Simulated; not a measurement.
**Al2NH (singlet): one geometry, many settings**

What do other methods and options give for Al2NH (singlet) at this geometry, and how long do they take?

Computed with an electronic-structure code, Gaussian basis. Level: the settings change from run to run.

18 further runs of the same task are left out: 11 that didn't finish, 7 set aside as unsound or not needed.

## (1) The geometry

The geometry is a PBE0/def2-TZVP stationary point (not a proven minimum).

4 atoms, charge 0, spin multiplicity 1.

Atoms are counted from 1 here; the program's logs count them from 0.

Bond lengths: Al2–N3 1.637 Å, N3–H4 1.000 Å. Angles: Al2–N3–H4 180.0°.

## (2) BCCD on RHF/def2-SVPD

in.yaml

```yaml
crystal:
  periodic: [false, false, false]
  atoms:
    - {symbol: Al, position_ang: [0.000000, 0.000000, -3.130600]}
    - {symbol: Al, position_ang: [0.000000, 0.000000, -0.381202]}
    - {symbol: N, position_ang: [0.000000, 0.000000, 1.255893]}
    - {symbol: H, position_ang: [0.000000, 0.000000, 2.255908]}
basis:
  gaussian: {orbitals: def2-SVPD}
magnetization: {spin_polarized: false}
correlation: {method: bccd, electrons: outside_noble_gas}
output: {forces: true}
```

Run with:

```bash
$ dft run in.yaml --threads 1 --pin off --events-out ev --progress --plain --max-ram 2393MiB
```

Standard output (excerpt; [...] marks lines left out):

```text
Functional definition: HF
  name "HF"
  cite "Fock, Z. Phys. 61, 126 (1930) doi:10.1007/BF01340294"
  parent pbe
[...]
697 factors; integrals over basis functions are off by at most 1.3e-3 eV
[...]
mean field -14655.97928627 eV, -538.5973045907 hartree, gradient 8.2e-6 eV, S^2 0.000000; 1 other end points of the search recorded, 0 dependent functions left out; unrestricted orbitals would lower it
11 core orbitals not correlated: weight in the atoms' cores, before any rotation towards them, 1.000 or more for the frozen orbitals, at most 0.000 for the correlated occupied ones
reference -14655.97928627 eV, -538.5973045907 hartree; 6, 6 occupied and 59, 59 virtual orbitals, 697 factors
second order -7.91358822 eV of doubles, -0.00000000 eV of singles
cycle   1  -7.95697871 eV  change   -4.3e-2 eV  update   1.5e-1
[...]
cycle  15  -8.46984680 eV  change   -8.5e-7 eV  update   2.1e-6
[...]
Total energy: -14664.44913307 eV, -538.9085657197 hartree
Atom 0 at     0.000000     0.000000    -3.130600 Å, force    -0.000000    -0.000000     0.037262 eV/Å
Atom 1 at     0.000000     0.000000    -0.381202 Å, force    -0.000000    -0.000000    -0.841951 eV/Å
Atom 2 at     0.000000     0.000000     1.255893 Å, force     0.000000     0.000000     0.494664 eV/Å
Atom 3 at     0.000000     0.000000     2.255908 Å, force     0.000000     0.000000     0.310025 eV/Å
Dipole moment:    -0.000000    -0.000000    -1.088019 e Å
```

Wall time 16 s (1 thread of Intel Xeon at 2.50GHz, shared host); peak memory 0.28 GiB.

From the report: correlation -8.4698 eV; largest double amplitude 0.07.

## (3) BCCD on RHF/6-31++G**

in.yaml: that of step 2 with these lines changed.

```diff
@@ -8,5 +8,4 @@
 basis:
-  gaussian: {orbitals: def2-SVPD}
+  gaussian: {orbitals: "6-31++G**"}
 magnetization: {spin_polarized: false}
-correlation: {method: bccd, electrons: outside_noble_gas}
-output: {forces: true}
+correlation: {method: bccd, electrons: valence}
```

Same command.

Standard output (excerpt; [...] marks lines left out):

```text
Functional definition: HF
  name "HF"
  cite "Fock, Z. Phys. 61, 126 (1930) doi:10.1007/BF01340294"
  parent pbe
[...]
595 factors; integrals over basis functions are off by at most 7.3e-4 eV
[...]
mean field -14660.71568246 eV, -538.7713639405 hartree, gradient 1.7e-6 eV, S^2 0.000000; 0 other end points of the search recorded, 0 dependent functions left out; unrestricted orbitals would lower it
11 core orbitals not correlated: weight in the atoms' cores, before any rotation towards them, 1.000 or more for the frozen orbitals, at most 0.000 for the correlated occupied ones
reference -14660.71568246 eV, -538.7713639405 hartree; 6, 6 occupied and 54, 54 virtual orbitals, 595 factors
second order -7.61205550 eV of doubles, -0.00000000 eV of singles
cycle   1  -7.67928761 eV  change   -6.7e-2 eV  update   1.5e-1
[...]
cycle  13  -8.18762264 eV  change   -9.4e-6 eV  update   1.4e-5
Total energy: -14668.90330510 eV, -539.0722535227 hartree
```

It took 6 s on 1 thread of Intel Xeon at 2.50GHz, shared host.

From the report: correlation -8.1876 eV; largest double amplitude 0.06.

## (4) HF/cc-pVDZ

in.yaml: that of step 3 with these lines changed.

```diff
@@ -8,4 +8,5 @@
 basis:
-  gaussian: {orbitals: "6-31++G**"}
+  gaussian: {orbitals: cc-pVDZ}
 magnetization: {spin_polarized: false}
-correlation: {method: bccd, electrons: valence}
+hamiltonian: {xc: hf}
+output: {forces: true, orbitals: {seedname: orbitals}}
```

Launched as before.

Standard output (excerpt; [...] marks lines left out):

```text
Functional definition: HF
  name "HF"
  cite "Fock, Z. Phys. 61, 126 (1930) doi:10.1007/BF01340294"
  parent pbe
[...]
544 factors; integrals over basis functions are off by at most 1.3e-3 eV
[...]
mean field -14661.26148906 eV, -538.7914219630 hartree, gradient 1.2e-5 eV, S^2 0.000000; 0 other end points of the search recorded, 0 dependent functions left out
[...]
reference -14661.26148906 eV, -538.7914219630 hartree; 17, 17 occupied and 38, 38 virtual orbitals, 544 factors
Total energy: -14661.26148906 eV, -538.7914219630 hartree
Atom 0 at     0.000000     0.000000    -3.130600 Å, force     0.000000     0.000000    -0.209209 eV/Å
Atom 1 at     0.000000     0.000000    -0.381202 Å, force    -0.000000    -0.000000     0.784146 eV/Å
Atom 2 at     0.000000     0.000000     1.255893 Å, force     0.000000     0.000000    -0.176705 eV/Å
Atom 3 at     0.000000     0.000000     2.255908 Å, force    -0.000000    -0.000000    -0.398233 eV/Å
Dipole moment:     0.000000     0.000000    -1.010864 e Å
```

Wall time 1.6 s (1 thread of Intel Xeon at 2.50GHz, shared host).

## (5) CISD/6-31G

in.yaml: that of step 4 with these lines changed.

```diff
@@ -8,5 +8,4 @@
 basis:
-  gaussian: {orbitals: cc-pVDZ}
-magnetization: {spin_polarized: false}
-hamiltonian: {xc: hf}
-output: {forces: true, orbitals: {seedname: orbitals}}
+  gaussian: {orbitals: 6-31G}
+correlation: {active_space: {ras: {orbitals: [6, 0, 20], electrons: 12, max_holes: 2, max_particles: 2}, fixed_orbitals: true}}
+output: {forces: true}
```

Launched as before.

Standard output (excerpt; [...] marks lines left out):

```text
Functional definition: HF
  name "HF"
  cite "Fock, Z. Phys. 61, 126 (1930) doi:10.1007/BF01340294"
  parent pbe
[...]
441 factors; integrals over basis functions are off by at most 2.3e-4 eV
[...]
mean field -14659.49304169 eV, -538.7264327210 hartree, gradient 2.6e-6 eV, S^2 0.000000; 0 other end points of the search recorded, 0 dependent functions left out
reference -14659.49304169 eV, -538.7264327210 hartree; 17, 17 occupied and 20, 20 virtual orbitals, 441 factors
state -14664.60150773 eV, -538.9141653852 hartree
[...]
Total energy: -14664.60150773 eV, -538.9141653852 hartree
Atom 0 at     0.000000     0.000000    -3.130600 Å, force    -0.000000    -0.000000    -0.181073 eV/Å
Atom 1 at     0.000000     0.000000    -0.381202 Å, force     0.000000     0.000000    -1.329503 eV/Å
Atom 2 at     0.000000     0.000000     1.255893 Å, force    -0.000000    -0.000000     1.379197 eV/Å
Atom 3 at     0.000000     0.000000     2.255908 Å, force     0.000000    -0.000000     0.131380 eV/Å
Dipole moment:    -0.000000     0.000000    -0.891238 e Å
```

It took 3.3 s on 1 thread of Intel Xeon at 2.50GHz, shared host.

From the report: 6,131 determinants.

## (6) BCCD/6-31++G**

in.yaml

```yaml
crystal:
  periodic: [false, false, false]
  atoms:
    - {symbol: Al, position_ang: [0.000000, 0.000000, -3.130600]}
    - {symbol: Al, position_ang: [0.000000, 0.000000, -0.381202]}
    - {symbol: N, position_ang: [0.000000, 0.000000, 1.255893]}
    - {symbol: H, position_ang: [0.000000, 0.000000, 2.255908]}
basis:
  gaussian: {orbitals: "6-31++G**"}
magnetization: {spin_polarized: false}
hamiltonian: {xc: {name: PBE}, pseudopotentials: {relativity: none}}
correlation: {method: bccd, electrons: outside_noble_gas}
scf: {lower_state_search: full}
```

The command is unchanged.

Standard output (excerpt; [...] marks lines left out):

```text
Functional definition: PBE
  name "PBE"
  cite "Perdew, Burke & Ernzerhof, Phys. Rev. Lett. 77, 3865 (1996) doi:10.1103/PhysRevLett.77.3865"
  parent pbe
[...]
595 factors; integrals over basis functions are off by at most 7.3e-4 eV
[...]
mean field -14688.42913352 eV, -539.7898144822 hartree, gradient 6.4e-7 eV, S^2 0.000000; 6 other end points of the search recorded, 0 dependent functions left out
11 core orbitals not correlated: weight in the atoms' cores, before any rotation towards them, 1.000 or more for the frozen orbitals, at most 0.000 for the correlated occupied ones
reference -14659.77680531 eV, -538.7368608414 hartree; 6, 6 occupied and 54, 54 virtual orbitals, 595 factors
second order -8.56133851 eV of doubles, -0.56196922 eV of singles
cycle   1  -8.00582732 eV  change     1.1e0 eV  update   2.5e-1
[...]
cycle  14  -8.93038993 eV  change    7.5e-6 eV  update   2.8e-6
Total energy: -14668.70719523 eV, -539.0650466180 hartree
```

Run time: 16 s. Hardware: 1 thread of Intel Xeon at 2.50GHz, shared host.

From the report: correlation -8.9304 eV; largest double amplitude 0.06.

## (7) CCSD on RHF/cc-pVDZ

in.yaml: that of step 6 with these lines changed.

```diff
@@ -8,6 +8,4 @@
 basis:
-  gaussian: {orbitals: "6-31++G**"}
+  gaussian: {orbitals: cc-pVDZ}
 magnetization: {spin_polarized: false}
-hamiltonian: {xc: {name: PBE}, pseudopotentials: {relativity: none}}
-correlation: {method: bccd, electrons: outside_noble_gas}
-scf: {lower_state_search: full}
+correlation: {method: ccsd, electrons: outside_noble_gas}
```

Same command.

Standard output (excerpt; [...] marks lines left out):

```text
Functional definition: HF
  name "HF"
  cite "Fock, Z. Phys. 61, 126 (1930) doi:10.1007/BF01340294"
  parent pbe
[...]
544 factors; integrals over basis functions are off by at most 1.3e-3 eV
[...]
mean field -14661.26148906 eV, -538.7914219630 hartree, gradient 2.1e-6 eV, S^2 0.000000; 0 other end points of the search recorded, 0 dependent functions left out; unrestricted orbitals would lower it
11 core orbitals not correlated: weight in the atoms' cores, before any rotation towards them, 1.000 or more for the frozen orbitals, at most 0.000 for the correlated occupied ones
reference -14661.26148906 eV, -538.7914219630 hartree; 6, 6 occupied and 38, 38 virtual orbitals, 544 factors
second order -7.65536017 eV of doubles, -0.00000000 eV of singles
cycle   1  -7.70841952 eV  change   -5.3e-2 eV  update   1.7e-1
[...]
cycle  14  -8.31038093 eV  change    5.1e-6 eV  update   5.1e-6
WARN: the results are in doubt because among natural orbitals full CI differs from the method by -0.099 eV
Total energy: -14669.57186999 eV, -539.0968228292 hartree
In doubt: among natural orbitals full CI differs from the method by -0.099 eV
```

Wall time 3.5 s (1 thread of Intel Xeon at 2.50GHz, shared host).

From the report: correlation -8.3104 eV; T1 0.038; largest double amplitude 0.08. The program marks this result as in doubt; its last lines say why.

## (8) MP2 on UHF/cc-pVDZ

in.yaml: that of step 7 with these lines changed.

```diff
@@ -9,3 +9,4 @@
   gaussian: {orbitals: cc-pVDZ}
-magnetization: {spin_polarized: false}
-correlation: {method: ccsd, electrons: outside_noble_gas}
+magnetization: {spin_polarized: true, initial_magnetization: 0}
+correlation: {method: mp2, electrons: outside_noble_gas}
+output: {forces: true}
```

The command is unchanged.

Standard output (excerpt; [...] marks lines left out):

```text
Functional definition: HF
  name "HF"
  cite "Fock, Z. Phys. 61, 126 (1930) doi:10.1007/BF01340294"
  parent pbe
[...]
544 factors; integrals over basis functions are off by at most 1.3e-3 eV
[...]
mean field -14661.30438183 eV, -538.7929982433 hartree, gradient 3.1e-6 eV, S^2 0.723634; 29 other end points of the search recorded, 0 dependent functions left out
11 core orbitals not correlated: weight in the atoms' cores, before any rotation towards them, 1.000 or more for the frozen orbitals, at most 0.000 for the correlated occupied ones
reference -14661.30438183 eV, -538.7929982433 hartree; 6, 6 occupied and 38, 38 virtual orbitals, 544 factors
second order -6.67932256 eV of doubles, -0.00000000 eV of singles
[...]
WARN: the results are in doubt because the forces break the atoms' symmetry
Total energy: -14667.98370439 eV, -539.0384588199 hartree
Atom 0 at     0.000000     0.000000    -3.130600 Å, force     0.058538    -0.000000    -1.831550 eV/Å
Atom 1 at     0.000000     0.000000    -0.381202 Å, force    -0.180768    -0.000000    13.054996 eV/Å
Atom 2 at     0.000000     0.000000     1.255893 Å, force     0.161388     0.000000   -11.071404 eV/Å
Atom 3 at     0.000000     0.000000     2.255908 Å, force    -0.039158    -0.000000    -0.152043 eV/Å
Dipole moment:     0.051968     0.000000    -3.481842 e Å
In doubt: the forces break the atoms' symmetry
```

Wall time 39 s (1 thread of Intel Xeon at 2.50GHz, shared host).

From the report: ⟨S²⟩ of the determinant 0.724 (pure singlet: 0.00). The determinant is far from a pure spin state, so its energy mixes those of several spin states (harmless only where they are near-degenerate, as at dissociation). Mind the lines of doubt at the end of the log.

## (9) MRCISD+Q(relaxed)(8,6)/STO-3G

in.yaml: that of step 8 with these lines changed.

```diff
@@ -8,5 +8,4 @@
 basis:
-  gaussian: {orbitals: cc-pVDZ}
-magnetization: {spin_polarized: true, initial_magnetization: 0}
-correlation: {method: mp2, electrons: outside_noble_gas}
-output: {forces: true}
+  gaussian: {orbitals: STO-3G}
+correlation: {method: fic_mrcisd_q_relaxed, electrons: outside_noble_gas, active_space: {window: {electrons: 8, orbitals: 6}}}
+scf: {lower_state_search: off}
```

Same command.

Standard output (excerpt; [...] marks lines left out):

```text
Functional definition: HF
  name "HF"
  cite "Fock, Z. Phys. 61, 126 (1930) doi:10.1007/BF01340294"
  parent pbe
[...]
261 factors; integrals over basis functions are off by at most 1.4e-4 eV
[...]
mean field -14480.33534100 eV, -532.1425086580 hartree, gradient 2.4e-6 eV, S^2 0.000000; 0 other end points of the search recorded, 0 dependent functions left out
reference -14480.33534100 eV, -532.1425086580 hartree; 17, 17 occupied and 7, 7 virtual orbitals, 261 factors
state -14481.06492789 eV, -532.1693204816 hartree
contracted CI cycle   1: correlation 0.00000000 eV, 0.0000000000 hartree, residual 1.20e1 eV
contracted CI cycle   2: correlation -2.91594292 eV, -0.1071589258 hartree, residual 3.40e0 eV
contracted CI cycle   3: correlation -3.34258399 eV, -0.1228376960 hartree, residual 1.49e0 eV
contracted CI cycle   4: correlation -3.41242224 eV, -0.1254042041 hartree, residual 5.28e-1 eV
contracted CI cycle   5: correlation -3.42025200 eV, -0.1256919427 hartree, residual 2.72e-1 eV
contracted CI cycle   6: correlation -3.42234044 eV, -0.1257686913 hartree, residual 8.54e-2 eV
contracted CI cycle   7: correlation -3.42258185 eV, -0.1257775632 hartree, residual 3.80e-2 eV
contracted CI cycle   8: correlation -3.42261859 eV, -0.1257789131 hartree, residual 1.18e-2 eV
contracted CI cycle   9: correlation -3.42262255 eV, -0.1257790588 hartree, residual 4.67e-3 eV
contracted CI cycle  10: correlation -3.42262313 eV, -0.1257790801 hartree, residual 2.10e-3 eV
contracted CI cycle  11: correlation -3.42262325 eV, -0.1257790844 hartree, residual 8.50e-4 eV
state -14481.06492789 eV, -532.1693204816 hartree; corrected -14484.89670105 eV, -532.3101355478 hartree
WARN: 2 active orbitals are nearly empty or full. The corrections depend on them more than the energy does, and are more stable in an active space without them
Total energy: -14484.89670105 eV, -532.3101355478 hartree
Checks for a lower state left out: stability, starts, cluster_reference, orbital_swaps, neighbouring_geometries, increment
```

It took 2.4 s on 1 thread of Intel Xeon at 2.50GHz, shared host.

From the report: 57 determinants; active occupations 2.00, 2.00, 2.00, 1.92, 0.04, 0.04. The report marks this result as in doubt.

## (10) BCCD on UHF/STO-3G

in.yaml: that of step 9 with these lines changed.

```diff
@@ -9,3 +9,4 @@
   gaussian: {orbitals: STO-3G}
-correlation: {method: fic_mrcisd_q_relaxed, electrons: outside_noble_gas, active_space: {window: {electrons: 8, orbitals: 6}}}
-scf: {lower_state_search: off}
+magnetization: {spin_polarized: true, initial_magnetization: 0}
+correlation: {method: bccd, electrons: valence}
+scf: {omitted_lower_state_checks: [cluster_reference]}
```

The command is unchanged.

Standard output (excerpt; [...] marks lines left out):

```text
Functional definition: HF
  name "HF"
  cite "Fock, Z. Phys. 61, 126 (1930) doi:10.1007/BF01340294"
  parent pbe
[...]
261 factors; integrals over basis functions are off by at most 1.4e-4 eV
[...]
mean field -14480.33534100 eV, -532.1425086580 hartree, gradient 1.8e-6 eV, S^2 0.000000; 13 other end points of the search recorded, 0 dependent functions left out
11 core orbitals not correlated: weight in the atoms' cores, before any rotation towards them, 1.000 or more for the frozen orbitals, at most 0.000 for the correlated occupied ones
reference -14480.33534100 eV, -532.1425086580 hartree; 6, 6 occupied and 7, 7 virtual orbitals, 261 factors
second order -3.68198652 eV of doubles, -0.00000000 eV of singles
cycle   1  -3.29784235 eV  change    3.8e-1 eV  update   2.0e-1
[...]
cycle  14  -4.18007329 eV  change    7.9e-6 eV  update   2.8e-6
Total energy: -14484.51541429 eV, -532.2961235180 hartree
Checks for a lower state left out: cluster_reference
```

It took 4.5 s on 1 thread of Intel Xeon at 2.50GHz, shared host.

From the report: ⟨S²⟩ of the determinant 0.000 (pure singlet: 0.00); correlation -4.1801 eV; largest double amplitude 0.13.

## (11) All runs side by side

 † marks a result that the program doubts.

```
                           level         correlated  functions  energy (eV)   time
           BCCD on RHF/def2-SVPD  outside noble gas         76  -14664.4491   16 s
           BCCD on RHF/6-31++G**            valence         71  -14668.9033    6 s
                      HF/cc-pVDZ                            55  -14661.2615  1.6 s
                      CISD/6-31G  outside noble gas         37  -14664.6015  3.3 s
BCCD/6-31++G** (on PBE orbitals)  outside noble gas         71  -14668.7072   16 s
           CCSD on RHF/cc-pVDZ †  outside noble gas         55  -14669.5719  3.5 s
            MP2 on UHF/cc-pVDZ †  outside noble gas         55  -14667.9837   39 s
 MRCISD+Q(relaxed)(8,6)/STO-3G †  outside noble gas         24  -14484.8967  2.4 s
              BCCD on UHF/STO-3G            valence         24  -14484.5154  4.5 s
```

## (12) Summary of results

| quantity | value |
| --- | --- |
| runs | 9 |
| quickest | HF/cc-pVDZ, 1.6 s |
| slowest | MP2 on UHF/cc-pVDZ †, 39 s |

**Reading.** Total energies in different bases, with other cores or another treatment of relativity can't be set against each other. MP2 on UHF/cc-pVDZ † took 24 times as long as HF/cc-pVDZ; the jobs differ in more than the method.
